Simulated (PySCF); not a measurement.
PySCF input (TPSS/def2-TZVPD):

```python
from pyscf import gto, scf, dft

mol = gto.M(
    atom='''
    O     0.02020823    1.01983024    0.03651820
    H    -0.91858206    1.34752059    0.03195986
    Cl    0.04452448   -0.55918603   -0.01906502
    ''',
    basis='def2-tzvpd',
    charge=1,
    spin=1,
    verbose=4,
)

mf = dft.UKS(mol, xc='tpss').density_fit(auxbasis='def2-universal-jkfit')
mf.grids.level = 3
mf.conv_tol = 1e-9
mf.max_cycle = 100
mf.max_memory = 1500
mf.kernel()
if not mf.converged:
    mf = mf.newton()
    mf.kernel(mf.make_rdm1())
for _ in range(2):
    mo, _, stable, _ = mf.stability(return_status=True)
    if stable:
        break
    mf.kernel(mf.make_rdm1(mo, mf.mo_occ))
mf.analyze()
```

Output:

```
PySCF version 2.14.0

[INPUT] verbose = 4
[INPUT] num. atoms = 3
[INPUT] num. electrons = 25
[INPUT] charge = 1
[INPUT] spin (= nelec alpha-beta = 2S) = 1
[INPUT] symmetry False subgroup None
[INPUT] Mole.unit = angstrom
[INPUT] Symbol           X                Y                Z      unit          X                Y                Z       unit  Magmom
[INPUT]  1 O      0.020208230000   1.019830240000   0.036518200000 AA    0.038188020162   1.927199847149   0.069009396562 Bohr   0.0
[INPUT]  2 H     -0.918582060000   1.347520590000   0.031959860000 AA   -1.735868516339   2.546444862312   0.060395382379 Bohr   0.0
[INPUT]  3 Cl     0.044524480000  -0.559186030000  -0.019065020000 AA    0.084139073039  -1.056708449383  -0.036027666359 Bohr   0.0

nuclear repulsion = 54.0118163314979
number of shells = 35
number of NR pGTOs = 138
number of NR cGTOs = 95
basis = def2-tzvpd
ecp = {}

******** <class 'pyscf.df.df_jk.DFUKS'> ********
method = DFUKS
initial guess = minao
damping factor = 0
level_shift factor = 0
DIIS = <class 'pyscf.scf.diis.CDIIS'>
diis_start_cycle = 1
diis_space = 8
diis_damp = 0
SCF conv_tol = 1e-09
SCF conv_tol_grad = None
SCF max_cycles = 100
direct_scf = False
number electrons alpha = 13  beta = 12
XC library pyscf.dft.libxc version 7.1.2
    S. Lehtola, C. Steigemann, M. J. T. Oliveira, and M. A. L. Marques,  SoftwareX 7, 1–5 (2018)
XC functionals = tpss
    J. Tao, J. P. Perdew, V. N. Staroverov, and G. E. Scuseria,  Phys. Rev. Lett. 91, 146401 (2003)
    J. P. Perdew, J. Tao, V. N. Staroverov, and G. E. Scuseria,  J. Chem. Phys. 120, 6898 (2004)
    J. Tao, J. P. Perdew, V. N. Staroverov, and G. E. Scuseria,  Phys. Rev. Lett. 91, 146401 (2003)
    J. P. Perdew, J. Tao, V. N. Staroverov, and G. E. Scuseria,  J. Chem. Phys. 120, 6898 (2004)
radial grids:
    Treutler-Ahlrichs [JCP 102, 346 (1995); DOI:10.1063/1.469408] (M4) radial grids

becke partition: Becke, JCP 88, 2547 (1988); DOI:10.1063/1.454033
pruning grids: <function nwchem_prune>
grids dens level: 3
symmetrized grids: False
atomic radii adjust function: <function treutler_atomic_radii_adjust>
small_rho_cutoff = 0
Set gradient conv threshold to 3.16228e-05
tot grids = 42776
init E= -536.27106310821
  alpha nocc = 13  HOMO = -0.292325089652992  LUMO = -0.114196048891351
  beta  nocc = 12  HOMO = -0.314972258322692  LUMO = -0.292325089652996

WARN: HOMO -0.292325089652992 >= LUMO -0.292325089652996

cycle= 1 E= -535.58529143713  delta_E= 0.686  |g|= 0.375  |ddm|= 1.01
[...]
  beta  nocc = 12  HOMO = -0.595526903475786  LUMO = -0.542686116462811
  HOMO = -0.595526903476  LUMO = -0.542686116463  gap/eV = 1.43787
Extra cycle  E= -535.643048299135  delta_E= 1.49e-11  |g|= 7.59e-06  |ddm|= 8.32e-06
converged SCF energy = -535.643048299135  <S^2> = 0.75329012  2S+1 = 2.0032874
uhf_internal: lowest eigs of H = [0.27847072 0.35395111 0.35769876]
<class 'pyscf.df.df_jk.DFUKS'> wavefunction is stable in the internal stability analysis
**** SCF Summaries ****
Total Energy =                        -535.643048299135103
Nuclear Repulsion Energy =              54.011816331497933
One-electron Energy =                 -837.372123316689340
Two-electron Energy =                  247.717258686056311
Two-electron Coulomb Energy =          284.588064906344755
DFT Exchange-Correlation Energy =      -36.870806220288458
HOMO-LUMO gap [eV] =                     1.437871053010678
**** MO energy ****
                             alpha | beta                alpha | beta
MO #1   energy= -101.418168088011  | -101.413859131288  occ= 1 | 1
MO #2   energy= -19.3436961281353  | -19.3308232844779  occ= 1 | 1
MO #3   energy= -9.65919630204874  | -9.65581523781189  occ= 1 | 1
MO #4   energy= -7.44172045967051  | -7.43970721470682  occ= 1 | 1
MO #5   energy= -7.43708973767993  | -7.42561437193999  occ= 1 | 1
MO #6   energy= -7.42175803341129  | -7.41963177987192  occ= 1 | 1
MO #7   energy= -1.39868978778727  | -1.37789288055022  occ= 1 | 1
MO #8   energy= -1.09564725476309  | -1.0702177256655   occ= 1 | 1
MO #9   energy= -0.854257564972464 | -0.842898050355736 occ= 1 | 1
MO #10  energy= -0.759455315351048 | -0.744140251427491 occ= 1 | 1
MO #11  energy= -0.754292121122588 | -0.704655282875316 occ= 1 | 1
MO #12  energy= -0.610329279373799 | -0.595526903475786 occ= 1 | 1
MO #13  energy= -0.60393468050864  | -0.542686116462811 occ= 1 | 0
MO #14  energy= -0.403762836341535 | -0.390172698671975 occ= 0 | 0
MO #15  energy= -0.237725458002984 | -0.232806513052125 occ= 0 | 0
MO #16  energy= -0.155265993156092 | -0.149193006676863 occ= 0 | 0
MO #17  energy= -0.128905640270499 | -0.121893834418016 occ= 0 | 0
MO #18  energy= -0.117860898606829 | -0.115519370215091 occ= 0 | 0
MO #19  energy= -0.106943847250702 | -0.0973617954118382 occ= 0 | 0
MO #20  energy= -0.105629840031955 | -0.0929628771323781 occ= 0 | 0
MO #21  energy= -0.0869327792444244 | -0.0845478083759333 occ= 0 | 0
MO #22  energy= -0.0766767185511474 | -0.072603349050775 occ= 0 | 0
MO #23  energy= -0.075364505297666 | -0.0637661980470199 occ= 0 | 0
MO #24  energy= -0.056226074504195 | -0.0523286444860998 occ= 0 | 0
MO #25  energy= -0.0219611414069177 | -0.00840050787310064 occ= 0 | 0
MO #26  energy= -0.000880945986389856 | 0.00154177373787007 occ= 0 | 0
MO #27  energy= 0.0432229564458281 | 0.0493339667443933 occ= 0 | 0
MO #28  energy= 0.051184700956772  | 0.0562283654173771 occ= 0 | 0
MO #29  energy= 0.0613056813770913 | 0.0631249257696418 occ= 0 | 0
MO #30  energy= 0.0741123526968845 | 0.0777643099420006 occ= 0 | 0
MO #31  energy= 0.0787239808602644 | 0.0831601144506569 occ= 0 | 0
MO #32  energy= 0.17105529984773   | 0.172532180664822  occ= 0 | 0
MO #33  energy= 0.187237938575019  | 0.204207314613346  occ= 0 | 0
MO #34  energy= 0.198346900213353  | 0.205632504221841  occ= 0 | 0
MO #35  energy= 0.210430690439871  | 0.213695360729407  occ= 0 | 0
MO #36  energy= 0.21141412451132   | 0.220637456927933  occ= 0 | 0
MO #37  energy= 0.221925270300702  | 0.232206983736605  occ= 0 | 0
MO #38  energy= 0.255550082076546  | 0.273817162549217  occ= 0 | 0
MO #39  energy= 0.26046471099253   | 0.279154275308065  occ= 0 | 0
MO #40  energy= 0.325871032427586  | 0.330621346004295  occ= 0 | 0
MO #41  energy= 0.335864576625251  | 0.347959479079453  occ= 0 | 0
MO #42  energy= 0.340665544630709  | 0.351177469051064  occ= 0 | 0
MO #43  energy= 0.408102126249129  | 0.413511201205861  occ= 0 | 0
MO #44  energy= 0.414089041159194  | 0.417852071130703  occ= 0 | 0
MO #45  energy= 0.437035325776083  | 0.441757221177189  occ= 0 | 0
MO #46  energy= 0.496746144274127  | 0.514353094843417  occ= 0 | 0
MO #47  energy= 0.544304706277096  | 0.548333791869388  occ= 0 | 0
MO #48  energy= 0.560296440704754  | 0.567643189926751  occ= 0 | 0
MO #49  energy= 0.670161221105438  | 0.67803978230377   occ= 0 | 0
MO #50  energy= 0.900737691842885  | 0.914959526488985  occ= 0 | 0
MO #51  energy= 1.18189364198228   | 1.19898440607061   occ= 0 | 0
MO #52  energy= 1.2240520213573    | 1.23242754663151   occ= 0 | 0
MO #53  energy= 1.26905171382705   | 1.2925361739887    occ= 0 | 0
MO #54  energy= 1.32312082011161   | 1.33889021902645   occ= 0 | 0
MO #55  energy= 1.50519111721367   | 1.52537893795279   occ= 0 | 0
MO #56  energy= 1.51148668178204   | 1.53167181858665   occ= 0 | 0
MO #57  energy= 1.52538855576622   | 1.53744909520686   occ= 0 | 0
MO #58  energy= 1.53350012175635   | 1.55396638301139   occ= 0 | 0
MO #59  energy= 1.57972536371299   | 1.58588330734402   occ= 0 | 0
MO #60  energy= 1.58512711474587   | 1.60234998690299   occ= 0 | 0
MO #61  energy= 1.66646358383299   | 1.6764095806229    occ= 0 | 0
MO #62  energy= 1.67950767164234   | 1.71119363426612   occ= 0 | 0
MO #63  energy= 1.68050502392576   | 1.71422939300557   occ= 0 | 0
MO #64  energy= 1.74824075476943   | 1.76897128424572   occ= 0 | 0
MO #65  energy= 1.78471447102868   | 1.79676492412916   occ= 0 | 0
MO #66  energy= 1.86510681488946   | 1.8860062721435    occ= 0 | 0
MO #67  energy= 1.89223847534943   | 1.92054101861541   occ= 0 | 0
MO #68  energy= 1.96970987569418   | 1.98242583265726   occ= 0 | 0
MO #69  energy= 2.0289990107084    | 2.04447955623944   occ= 0 | 0
MO #70  energy= 2.06648397098824   | 2.09946772081064   occ= 0 | 0
MO #71  energy= 2.15119063912712   | 2.1618606438457    occ= 0 | 0
MO #72  energy= 2.32737030538797   | 2.33645039545831   occ= 0 | 0
MO #73  energy= 2.43319162802284   | 2.44227426402682   occ= 0 | 0
MO #74  energy= 2.49861068280217   | 2.52153376687364   occ= 0 | 0
MO #75  energy= 2.50945980203875   | 2.54380384118974   occ= 0 | 0
MO #76  energy= 2.76098155919337   | 2.77929552512082   occ= 0 | 0
MO #77  energy= 3.41934173380073   | 3.44062127719213   occ= 0 | 0
MO #78  energy= 3.69062124846769   | 3.71300000206293   occ= 0 | 0
MO #79  energy= 4.72379197058591   | 4.75269939858097   occ= 0 | 0
MO #80  energy= 4.81264733976666   | 4.84260517191204   occ= 0 | 0
MO #81  energy= 4.98374003510456   | 5.02116231202262   occ= 0 | 0
MO #82  energy= 4.9974154785691    | 5.02643744519277   occ= 0 | 0
MO #83  energy= 5.06813387055455   | 5.09470538955164   occ= 0 | 0
MO #84  energy= 5.13561900313358   | 5.15496284253486   occ= 0 | 0
MO #85  energy= 5.69800844248068   | 5.74232179797872   occ= 0 | 0
MO #86  energy= 5.9846001376399    | 6.03398012295674   occ= 0 | 0
MO #87  energy= 6.11161808394524   | 6.14223024555622   occ= 0 | 0
MO #88  energy= 6.11917998306066   | 6.16785456806745   occ= 0 | 0
MO #89  energy= 6.47547450421276   | 6.50768765264739   occ= 0 | 0
MO #90  energy= 6.67218559380664   | 6.69894162000258   occ= 0 | 0
MO #91  energy= 10.2397574294978   | 10.2614325129029   occ= 0 | 0
MO #92  energy= 10.3247704019952   | 10.3318800155632   occ= 0 | 0
MO #93  energy= 10.7048509043622   | 10.7124771463727   occ= 0 | 0
MO #94  energy= 24.842443611349    | 24.8516224118508   occ= 0 | 0
MO #95  energy= 43.2413516964098   | 43.2574863539918   occ= 0 | 0

To work with the spin densities directly, `use mulliken_meta_spin()` only printing them here.

 ** Mulliken spin pop alpha/beta on meta-lowdin orthogonal AOs **
 ** Mulliken Spin Density (per AO)  **
spin_pop of  0 O 1s       -0.00000
spin_pop of  0 O 2s        0.00864
spin_pop of  0 O 3s        0.00001
spin_pop of  0 O 4s       -0.00007
[...]
```
